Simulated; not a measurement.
# BP (triplet): PBE, BLYP, r2SCAN, B97M-V, PBE0, B3LYP over vertical spin and charge gaps, def2-QZVPP

How well do these functionals follow the top wave-function level for BP (triplet) over vertical spin and charge gaps?

The runs use an electronic-structure code, Gaussian basis; def2-QZVPP, all electrons in the functionals.

To be run: PBE, BLYP, r2SCAN, B97M-V, PBE0, B3LYP, at charge 0, triplet; charge 0, singlet; charge 0, quintet; charge 1, doublet; charge 1, quartet.

2 further runs of the same task are left out: 2 set aside as unsound or not needed.

## Step 1: The system

The geometry is a PBE0/def2-TZVP stationary point (not a proven minimum).

2 atoms, charge 0, spin multiplicity 3.

Atoms are counted from 1 here; the program's logs count them from 0.

Bond lengths: B1–P2 1.736 Å.

As a file:

```xyz
2
BP
B     0.00000    0.00000    0.00000
P     0.00000    0.00000    1.73630
```

No dispersion term is added; B97M-V holds VV10 nonlocal correlation. B3LYP takes the VWN-RPA correlation.

The geometry shown and the zero of energy belong to the point charge 0, triplet. The yardstick, UCCSD(T), and other wave-function levels (R restricted, U unrestricted, valence and pair active spaces) come from earlier runs.

## Step 2: PBE, charge 0, triplet

File in.yaml:

```yaml
crystal:
  periodic: [false, false, false]
  atoms:
    - {symbol: B, position_ang: [0.000000, 0.000000, 0.000000]}
    - {symbol: P, position_ang: [0.000000, 0.000000, 1.736300]}
basis:
  gaussian: {orbitals: "def2-QZVPP.json"}
magnetization: {spin_polarized: true, initial_magnetization: 2}
hamiltonian: {xc: {name: PBE}}
output: {orbitals: {seedname: orbitals}}
```

On the command line:

```sh
dft run in.yaml --threads 1 --pin off --events-out ev --progress --plain --max-ram 2393MiB
```

Output, cut to the lines that bear on the results:

```text
Functional definition: PBE
  name "PBE"
  cite "Perdew, Burke & Ernzerhof, Phys. Rev. Lett. 77, 3865 (1996) doi:10.1103/PhysRevLett.77.3865"
  parent pbe
[...]
535 factors; their error is unknown
[...]
mean field -9955.83391099 eV, -365.8701479224 hartree, gradient 3.0e-5 eV, S^2 2.008690; 6 other end points of the search recorded, 0 dependent functions left out
reference -9955.83394267 eV, -365.8701490866 hartree; 11, 9 occupied and 116, 118 virtual orbitals, 535 factors
Total energy: -9955.83394267 eV, -365.8701490866 hartree
```

It took 4.8 s on 1 thread of Arm Neoverse V2, shared host.

From the report: ⟨S²⟩ of the determinant 2.009 (pure triplet: 2.00).

## Step 3: PBE, charge 0, singlet

Changes to in.yaml since step 2:

```diff
@@ -7,3 +7,3 @@
   gaussian: {orbitals: "def2-QZVPP.json"}
-magnetization: {spin_polarized: true, initial_magnetization: 2}
+magnetization: {spin_polarized: true, initial_magnetization: 0}
 hamiltonian: {xc: {name: PBE}}
```

Same command.

Output, cut to the lines that bear on the results:

```text
Functional definition: PBE
  name "PBE"
  cite "Perdew, Burke & Ernzerhof, Phys. Rev. Lett. 77, 3865 (1996) doi:10.1103/PhysRevLett.77.3865"
  parent pbe
[...]
535 factors; their error is unknown
[...]
mean field -9955.68215413 eV, -365.8645709604 hartree, gradient 3.6e-6 eV, S^2 1.018957; 13 other end points of the search recorded, 0 dependent functions left out
reference -9955.68218517 eV, -365.8645721012 hartree; 10, 10 occupied and 117, 117 virtual orbitals, 535 factors
Total energy: -9955.68218517 eV, -365.8645721012 hartree
```

It took 20 s on 1 thread of Arm Neoverse V2, shared host.

From the report: ⟨S²⟩ of the determinant 1.019 (pure singlet: 0.00). The determinant is far from a pure spin state, so its energy mixes those of several spin states (harmless only where they are near-degenerate, as at dissociation).

From charge 0, triplet: +3.5 kcal/mol.

## Step 4: PBE, charge 0, quintet

Changes to in.yaml since step 3:

```diff
@@ -7,3 +7,3 @@
   gaussian: {orbitals: "def2-QZVPP.json"}
-magnetization: {spin_polarized: true, initial_magnetization: 0}
+magnetization: {spin_polarized: true, initial_magnetization: 4}
 hamiltonian: {xc: {name: PBE}}
```

The command is unchanged.

Output, cut to the lines that bear on the results:

```text
Functional definition: PBE
  name "PBE"
  cite "Perdew, Burke & Ernzerhof, Phys. Rev. Lett. 77, 3865 (1996) doi:10.1103/PhysRevLett.77.3865"
  parent pbe
[...]
535 factors; their error is unknown
[...]
mean field -9952.89746942 eV, -365.7622356851 hartree, gradient 8.6e-6 eV, S^2 6.005105; 1 other end points of the search recorded, 0 dependent functions left out
reference -9952.89750584 eV, -365.7622370235 hartree; 12, 8 occupied and 115, 119 virtual orbitals, 535 factors
Total energy: -9952.89750584 eV, -365.7622370235 hartree
```

It took 2.4 s on 1 thread of Arm Neoverse V2, shared host.

From the report: ⟨S²⟩ of the determinant 6.005 (pure quintet: 6.00).

From charge 0, triplet: +67.7 kcal/mol.

## Step 5: PBE, charge 1, doublet

Changes to in.yaml since step 4:

```diff
@@ -7,3 +7,4 @@
   gaussian: {orbitals: "def2-QZVPP.json"}
-magnetization: {spin_polarized: true, initial_magnetization: 4}
+total_charge: 1
+magnetization: {spin_polarized: true, initial_magnetization: 1}
 hamiltonian: {xc: {name: PBE}}
```

Same command.

Output, cut to the lines that bear on the results:

```text
Functional definition: PBE
  name "PBE"
  cite "Perdew, Burke & Ernzerhof, Phys. Rev. Lett. 77, 3865 (1996) doi:10.1103/PhysRevLett.77.3865"
  parent pbe
[...]
535 factors; their error is unknown
[...]
mean field -9945.97800601 eV, -365.5079500950 hartree, gradient 5.7e-6 eV, S^2 1.760390; 7 other end points of the search recorded, 0 dependent functions left out
reference -9945.97804321 eV, -365.5079514619 hartree; 10, 9 occupied and 117, 118 virtual orbitals, 535 factors
Total energy: -9945.97804321 eV, -365.5079514619 hartree
```

Run time: 25 s. Hardware: 1 thread of Arm Neoverse V2, shared host.

From the report: ⟨S²⟩ of the determinant 1.760 (pure doublet: 0.75). The determinant is far from a pure spin state, so its energy mixes those of several spin states (harmless only where they are near-degenerate, as at dissociation).

From charge 0, triplet: +227.3 kcal/mol.

## Step 6: PBE, charge 1, quartet

Changes to in.yaml since step 5:

```diff
@@ -8,3 +8,3 @@
 total_charge: 1
-magnetization: {spin_polarized: true, initial_magnetization: 1}
+magnetization: {spin_polarized: true, initial_magnetization: 3}
 hamiltonian: {xc: {name: PBE}}
```

Same command.

Output, cut to the lines that bear on the results:

```text
Functional definition: PBE
  name "PBE"
  cite "Perdew, Burke & Ernzerhof, Phys. Rev. Lett. 77, 3865 (1996) doi:10.1103/PhysRevLett.77.3865"
  parent pbe
[...]
535 factors; their error is unknown
[...]
mean field -9946.32886723 eV, -365.5208440070 hartree, gradient 6.8e-6 eV, S^2 3.753095; 0 other end points of the search recorded, 0 dependent functions left out
reference -9946.32890702 eV, -365.5208454691 hartree; 11, 8 occupied and 116, 119 virtual orbitals, 535 factors
Total energy: -9946.32890702 eV, -365.5208454691 hartree
```

Run time: 1.8 s. Hardware: 1 thread of Arm Neoverse V2, shared host.

From the report: ⟨S²⟩ of the determinant 3.753 (pure quartet: 3.75).

From charge 0, triplet: +219.2 kcal/mol.

## Step 7: BLYP, charge 0, triplet

File in.yaml:

```yaml
crystal:
  periodic: [false, false, false]
  atoms:
    - {symbol: B, position_ang: [0.000000, 0.000000, 0.000000]}
    - {symbol: P, position_ang: [0.000000, 0.000000, 1.736300]}
basis:
  gaussian: {orbitals: "def2-QZVPP.json"}
magnetization: {spin_polarized: true, initial_magnetization: 2}
hamiltonian: {xc: {name: BLYP}}
```

Same command.

Output, cut to the lines that bear on the results:

```text
Functional definition: BLYP
  name "BLYP"
  cite "Becke, Phys. Rev. A 38, 3098 (1988) doi:10.1103/PhysRevA.38.3098"
  cite "Lee, Yang & Parr, Phys. Rev. B 37, 785 (1988) doi:10.1103/PhysRevB.37.785"
[...]
535 factors; their error is unknown
[...]
mean field -9961.15154636 eV, -366.0655674177 hartree, gradient 2.1e-5 eV, S^2 2.005299; 6 other end points of the search recorded, 0 dependent functions left out
reference -9961.15178184 eV, -366.0655760713 hartree; 11, 9 occupied and 116, 118 virtual orbitals, 535 factors
Total energy: -9961.15178184 eV, -366.0655760713 hartree
```

It took 6 s on 1 thread of Arm Neoverse V2, shared host.

From the report: ⟨S²⟩ of the determinant 2.005 (pure triplet: 2.00).

## Step 8: BLYP, charge 0, singlet

Changes to in.yaml since step 7:

```diff
@@ -7,3 +7,3 @@
   gaussian: {orbitals: "def2-QZVPP.json"}
-magnetization: {spin_polarized: true, initial_magnetization: 2}
+magnetization: {spin_polarized: true, initial_magnetization: 0}
 hamiltonian: {xc: {name: BLYP}}
```

Same command.

Output, cut to the lines that bear on the results:

```text
Functional definition: BLYP
  name "BLYP"
  cite "Becke, Phys. Rev. A 38, 3098 (1988) doi:10.1103/PhysRevA.38.3098"
  cite "Lee, Yang & Parr, Phys. Rev. B 37, 785 (1988) doi:10.1103/PhysRevB.37.785"
[...]
535 factors; their error is unknown
[...]
mean field -9961.02749191 eV, -366.0610085006 hartree, gradient 8.6e-6 eV, S^2 1.013146; 13 other end points of the search recorded, 0 dependent functions left out
reference -9961.02772736 eV, -366.0610171535 hartree; 10, 10 occupied and 117, 117 virtual orbitals, 535 factors
Total energy: -9961.02772736 eV, -366.0610171535 hartree
```

Wall time 25 s (1 thread of Arm Neoverse V2, shared host).

From the report: ⟨S²⟩ of the determinant 1.013 (pure singlet: 0.00). The determinant is far from a pure spin state, so its energy mixes those of several spin states (harmless only where they are near-degenerate, as at dissociation).

From charge 0, triplet: +2.9 kcal/mol.

## Step 9: BLYP, charge 0, quintet

Changes to in.yaml since step 8:

```diff
@@ -7,3 +7,3 @@
   gaussian: {orbitals: "def2-QZVPP.json"}
-magnetization: {spin_polarized: true, initial_magnetization: 0}
+magnetization: {spin_polarized: true, initial_magnetization: 4}
 hamiltonian: {xc: {name: BLYP}}
```

The command is unchanged.

Output, cut to the lines that bear on the results:

```text
Functional definition: BLYP
  name "BLYP"
  cite "Becke, Phys. Rev. A 38, 3098 (1988) doi:10.1103/PhysRevA.38.3098"
  cite "Lee, Yang & Parr, Phys. Rev. B 37, 785 (1988) doi:10.1103/PhysRevB.37.785"
[...]
535 factors; their error is unknown
[...]
mean field -9958.03761760 eV, -365.9511326465 hartree, gradient 1.1e-5 eV, S^2 6.004055; 1 other end points of the search recorded, 0 dependent functions left out
reference -9958.03785839 eV, -365.9511414952 hartree; 12, 8 occupied and 115, 119 virtual orbitals, 535 factors
Total energy: -9958.03785839 eV, -365.9511414952 hartree
```

It took 2.5 s on 1 thread of Arm Neoverse V2, shared host.

From the report: ⟨S²⟩ of the determinant 6.004 (pure quintet: 6.00).

From charge 0, triplet: +71.8 kcal/mol.

## Step 10: BLYP, charge 1, doublet

Changes to in.yaml since step 9:

```diff
@@ -7,3 +7,4 @@
   gaussian: {orbitals: "def2-QZVPP.json"}
-magnetization: {spin_polarized: true, initial_magnetization: 4}
+total_charge: 1
+magnetization: {spin_polarized: true, initial_magnetization: 1}
 hamiltonian: {xc: {name: BLYP}}
```

The command is unchanged.

Output, cut to the lines that bear on the results:

```text
Functional definition: BLYP
  name "BLYP"
  cite "Becke, Phys. Rev. A 38, 3098 (1988) doi:10.1103/PhysRevA.38.3098"
  cite "Lee, Yang & Parr, Phys. Rev. B 37, 785 (1988) doi:10.1103/PhysRevB.37.785"
[...]
535 factors; their error is unknown
[...]
mean field -9951.46805538 eV, -365.7097056880 hartree, gradient 9.4e-6 eV, S^2 1.678259; 19 other end points of the search recorded, 0 dependent functions left out
reference -9951.46831148 eV, -365.7097150994 hartree; 10, 9 occupied and 117, 118 virtual orbitals, 535 factors
Total energy: -9951.46831148 eV, -365.7097150994 hartree
```

Wall time 28 s (1 thread of Arm Neoverse V2, shared host).

From the report: ⟨S²⟩ of the determinant 1.678 (pure doublet: 0.75). The determinant is far from a pure spin state, so its energy mixes those of several spin states (harmless only where they are near-degenerate, as at dissociation).

From charge 0, triplet: +223.3 kcal/mol.

## Step 11: BLYP, charge 1, quartet

Changes to in.yaml since step 10:

```diff
@@ -8,3 +8,3 @@
 total_charge: 1
-magnetization: {spin_polarized: true, initial_magnetization: 1}
+magnetization: {spin_polarized: true, initial_magnetization: 3}
 hamiltonian: {xc: {name: BLYP}}
```

Launched as before.

Output, cut to the lines that bear on the results:

```text
Functional definition: BLYP
  name "BLYP"
  cite "Becke, Phys. Rev. A 38, 3098 (1988) doi:10.1103/PhysRevA.38.3098"
  cite "Lee, Yang & Parr, Phys. Rev. B 37, 785 (1988) doi:10.1103/PhysRevB.37.785"
[...]
535 factors; their error is unknown
[...]
mean field -9951.74291589 eV, -365.7198066252 hartree, gradient 6.3e-6 eV, S^2 3.752364; 0 other end points of the search recorded, 0 dependent functions left out
reference -9951.74317462 eV, -365.7198161336 hartree; 11, 8 occupied and 116, 119 virtual orbitals, 535 factors
Total energy: -9951.74317462 eV, -365.7198161336 hartree
```

Run time: 2 s. Hardware: 1 thread of Arm Neoverse V2, shared host.

From the report: ⟨S²⟩ of the determinant 3.752 (pure quartet: 3.75).

From charge 0, triplet: +217.0 kcal/mol.

## Step 12: r2SCAN, charge 0, triplet

File in.yaml:

```yaml
crystal:
  periodic: [false, false, false]
  atoms:
    - {symbol: B, position_ang: [0.000000, 0.000000, 0.000000]}
    - {symbol: P, position_ang: [0.000000, 0.000000, 1.736300]}
basis:
  gaussian: {orbitals: "def2-QZVPP.json"}
magnetization: {spin_polarized: true, initial_magnetization: 2}
hamiltonian: {xc: {name: r2SCAN}}
```

Launched as before.

Output, cut to the lines that bear on the results:

```text
Functional definition: r2SCAN
  name "r2SCAN"
  cite "Furness, Kaplan, Ning, Perdew & Sun, J. Phys. Chem. Lett. 11, 8208 (2020) doi:10.1021/acs.jpclett.0c02405"
  cite "Furness, Kaplan, Ning, Perdew & Sun, J. Phys. Chem. Lett. 11, 9248 (2020) doi:10.1021/acs.jpclett.0c03077"
  parent r2scan
[...]
535 factors; their error is unknown
[...]
mean field -9960.06470402 eV, -366.0256266986 hartree, gradient 7.5e-5 eV, S^2 2.018208; 1 other end points of the search recorded, 0 dependent functions left out
reference -9960.06471751 eV, -366.0256271940 hartree; 11, 9 occupied and 116, 118 virtual orbitals, 535 factors
Total energy: -9960.06471751 eV, -366.0256271940 hartree
```

Wall time 6.5 s (1 thread of Arm Neoverse V2, shared host).

From the report: ⟨S²⟩ of the determinant 2.018 (pure triplet: 2.00).

## Step 13: r2SCAN, charge 0, singlet

Changes to in.yaml since step 12:

```diff
@@ -7,3 +7,3 @@
   gaussian: {orbitals: "def2-QZVPP.json"}
-magnetization: {spin_polarized: true, initial_magnetization: 2}
+magnetization: {spin_polarized: true, initial_magnetization: 0}
 hamiltonian: {xc: {name: r2SCAN}}
```

The command is unchanged.

Output, cut to the lines that bear on the results:

```text
Functional definition: r2SCAN
  name "r2SCAN"
  cite "Furness, Kaplan, Ning, Perdew & Sun, J. Phys. Chem. Lett. 11, 8208 (2020) doi:10.1021/acs.jpclett.0c02405"
  cite "Furness, Kaplan, Ning, Perdew & Sun, J. Phys. Chem. Lett. 11, 9248 (2020) doi:10.1021/acs.jpclett.0c03077"
  parent r2scan
[...]
535 factors; their error is unknown
[...]
mean field -9959.94566634 eV, -366.0212521442 hartree, gradient 9.8e-6 eV, S^2 1.040433; 17 other end points of the search recorded, 0 dependent functions left out
reference -9959.94567972 eV, -366.0212526359 hartree; 10, 10 occupied and 117, 117 virtual orbitals, 535 factors
Total energy: -9959.94567972 eV, -366.0212526359 hartree
```

Run time: 43 s. Hardware: 1 thread of Arm Neoverse V2, shared host.

From the report: ⟨S²⟩ of the determinant 1.040 (pure singlet: 0.00). The determinant is far from a pure spin state, so its energy mixes those of several spin states (harmless only where they are near-degenerate, as at dissociation).

From charge 0, triplet: +2.7 kcal/mol.

## Step 14: r2SCAN, charge 0, quintet

Changes to in.yaml since step 13:

```diff
@@ -7,3 +7,3 @@
   gaussian: {orbitals: "def2-QZVPP.json"}
-magnetization: {spin_polarized: true, initial_magnetization: 0}
+magnetization: {spin_polarized: true, initial_magnetization: 4}
 hamiltonian: {xc: {name: r2SCAN}}
```

Same command.

Output, cut to the lines that bear on the results:

```text
Functional definition: r2SCAN
  name "r2SCAN"
  cite "Furness, Kaplan, Ning, Perdew & Sun, J. Phys. Chem. Lett. 11, 8208 (2020) doi:10.1021/acs.jpclett.0c02405"
  cite "Furness, Kaplan, Ning, Perdew & Sun, J. Phys. Chem. Lett. 11, 9248 (2020) doi:10.1021/acs.jpclett.0c03077"
  parent r2scan
[...]
535 factors; their error is unknown
[...]
mean field -9957.28024379 eV, -365.9232996722 hartree, gradient 5.7e-5 eV, S^2 6.010551; 1 other end points of the search recorded, 0 dependent functions left out
reference -9957.28025886 eV, -365.9233002263 hartree; 12, 8 occupied and 115, 119 virtual orbitals, 535 factors
Total energy: -9957.28025886 eV, -365.9233002263 hartree
```

Run time: 5.5 s. Hardware: 1 thread of Arm Neoverse V2, shared host.

From the report: ⟨S²⟩ of the determinant 6.011 (pure quintet: 6.00).

From charge 0, triplet: +64.2 kcal/mol.

## Step 15: r2SCAN, charge 1, doublet

Changes to in.yaml since step 14:

```diff
@@ -7,3 +7,4 @@
   gaussian: {orbitals: "def2-QZVPP.json"}
-magnetization: {spin_polarized: true, initial_magnetization: 4}
+total_charge: 1
+magnetization: {spin_polarized: true, initial_magnetization: 1}
 hamiltonian: {xc: {name: r2SCAN}}
```

Launched as before.

Output, cut to the lines that bear on the results:

```text
Functional definition: r2SCAN
  name "r2SCAN"
  cite "Furness, Kaplan, Ning, Perdew & Sun, J. Phys. Chem. Lett. 11, 8208 (2020) doi:10.1021/acs.jpclett.0c02405"
  cite "Furness, Kaplan, Ning, Perdew & Sun, J. Phys. Chem. Lett. 11, 9248 (2020) doi:10.1021/acs.jpclett.0c03077"
  parent r2scan
[...]
535 factors; their error is unknown
[...]
mean field -9950.26216022 eV, -365.6653898581 hartree, gradient 2.9e-6 eV, S^2 1.770713; 8 other end points of the search recorded, 0 dependent functions left out
reference -9950.26217390 eV, -365.6653903607 hartree; 10, 9 occupied and 117, 118 virtual orbitals, 535 factors
Total energy: -9950.26217390 eV, -365.6653903607 hartree
```

Run time: 28 s. Hardware: 1 thread of Arm Neoverse V2, shared host.

From the report: ⟨S²⟩ of the determinant 1.771 (pure doublet: 0.75). The determinant is far from a pure spin state, so its energy mixes those of several spin states (harmless only where they are near-degenerate, as at dissociation).

From charge 0, triplet: +226.1 kcal/mol.

## Step 16: r2SCAN, charge 1, quartet

Changes to in.yaml since step 15:

```diff
@@ -8,3 +8,3 @@
 total_charge: 1
-magnetization: {spin_polarized: true, initial_magnetization: 1}
+magnetization: {spin_polarized: true, initial_magnetization: 3}
 hamiltonian: {xc: {name: r2SCAN}}
```

Launched as before.

Output, cut to the lines that bear on the results:

```text
Functional definition: r2SCAN
  name "r2SCAN"
  cite "Furness, Kaplan, Ning, Perdew & Sun, J. Phys. Chem. Lett. 11, 8208 (2020) doi:10.1021/acs.jpclett.0c02405"
  cite "Furness, Kaplan, Ning, Perdew & Sun, J. Phys. Chem. Lett. 11, 9248 (2020) doi:10.1021/acs.jpclett.0c03077"
  parent r2scan
[...]
535 factors; their error is unknown
[...]
mean field -9950.59959387 eV, -365.6777903161 hartree, gradient 4.1e-5 eV, S^2 3.756279; 0 other end points of the search recorded, 0 dependent functions left out
reference -9950.59960768 eV, -365.6777908236 hartree; 11, 8 occupied and 116, 119 virtual orbitals, 535 factors
Total energy: -9950.59960768 eV, -365.6777908236 hartree
```

It took 3.6 s on 1 thread of Arm Neoverse V2, shared host.

From the report: ⟨S²⟩ of the determinant 3.756 (pure quartet: 3.75).

From charge 0, triplet: +218.3 kcal/mol.

## Step 17: B97M-V, charge 0, triplet

File in.yaml:

```yaml
crystal:
  periodic: [false, false, false]
  atoms:
    - {symbol: B, position_ang: [0.000000, 0.000000, 0.000000]}
    - {symbol: P, position_ang: [0.000000, 0.000000, 1.736300]}
basis:
  gaussian: {orbitals: "def2-QZVPP.json"}
magnetization: {spin_polarized: true, initial_magnetization: 2}
hamiltonian: {xc: {name: B97M-V}}
```

Same command.

Output, cut to the lines that bear on the results:

```text
Functional definition: B97M-V
  name "B97M-V"
  cite "Mardirossian & Head-Gordon, J. Chem. Phys. 142, 074111 (2015) doi:10.1063/1.4907719"
  cite "Becke, J. Chem. Phys. 107, 8554 (1997) doi:10.1063/1.475007"
  cite "Vydrov & Van Voorhis, J. Chem. Phys. 133, 244103 (2010) doi:10.1063/1.3521275"
  # Of w^i u^j: cxij and so on, Table III.
[...]
  gx(w, u) = cx00 + cx01*u + cx02*u^2 + (cx10 + cx11*u)*w
[...]
  gos(w, u) = cos00 + cos01*u + cos03*u^3 + cos10*w + cos32*w^3*u^2
[...]
      + integral(e_c_pw_mod_opposite_spin*gos(b97_w_opposite, b97_u_opposite)) + vv10(b, c)
535 factors; their error is unknown
[...]
mean field -9959.10852606 eV, -365.9904878063 hartree, gradient 2.8e-5 eV, S^2 2.014291; 6 other end points of the search recorded, 0 dependent functions left out
reference -9959.10857270 eV, -365.9904895203 hartree; 11, 9 occupied and 116, 118 virtual orbitals, 535 factors
Total energy: -9959.10857270 eV, -365.9904895203 hartree
```

It took 17 s on 1 thread of Arm Neoverse V2, shared host.

From the report: ⟨S²⟩ of the determinant 2.014 (pure triplet: 2.00).

## Step 18: B97M-V, charge 0, singlet

Changes to in.yaml since step 17:

```diff
@@ -7,3 +7,3 @@
   gaussian: {orbitals: "def2-QZVPP.json"}
-magnetization: {spin_polarized: true, initial_magnetization: 2}
+magnetization: {spin_polarized: true, initial_magnetization: 0}
 hamiltonian: {xc: {name: B97M-V}}
```

The command is unchanged.

Output, cut to the lines that bear on the results:

```text
Functional definition: B97M-V
  name "B97M-V"
  cite "Mardirossian & Head-Gordon, J. Chem. Phys. 142, 074111 (2015) doi:10.1063/1.4907719"
  cite "Becke, J. Chem. Phys. 107, 8554 (1997) doi:10.1063/1.475007"
  cite "Vydrov & Van Voorhis, J. Chem. Phys. 133, 244103 (2010) doi:10.1063/1.3521275"
  # Of w^i u^j: cxij and so on, Table III.
[...]
  gx(w, u) = cx00 + cx01*u + cx02*u^2 + (cx10 + cx11*u)*w
[...]
  gos(w, u) = cos00 + cos01*u + cos03*u^3 + cos10*w + cos32*w^3*u^2
[...]
      + integral(e_c_pw_mod_opposite_spin*gos(b97_w_opposite, b97_u_opposite)) + vv10(b, c)
535 factors; their error is unknown
[...]
mean field -9958.90829623 eV, -365.9831294959 hartree, gradient 1.2e-5 eV, S^2 1.026219; 12 other end points of the search recorded, 0 dependent functions left out
reference -9958.90834202 eV, -365.9831311786 hartree; 10, 10 occupied and 117, 117 virtual orbitals, 535 factors
Total energy: -9958.90834202 eV, -365.9831311786 hartree
```

Wall time 55 s (1 thread of Arm Neoverse V2, shared host); peak memory 0.29 GiB.

From the report: ⟨S²⟩ of the determinant 1.026 (pure singlet: 0.00). The determinant is far from a pure spin state, so its energy mixes those of several spin states (harmless only where they are near-degenerate, as at dissociation).

From charge 0, triplet: +4.6 kcal/mol.

[end of part 1 of 2]
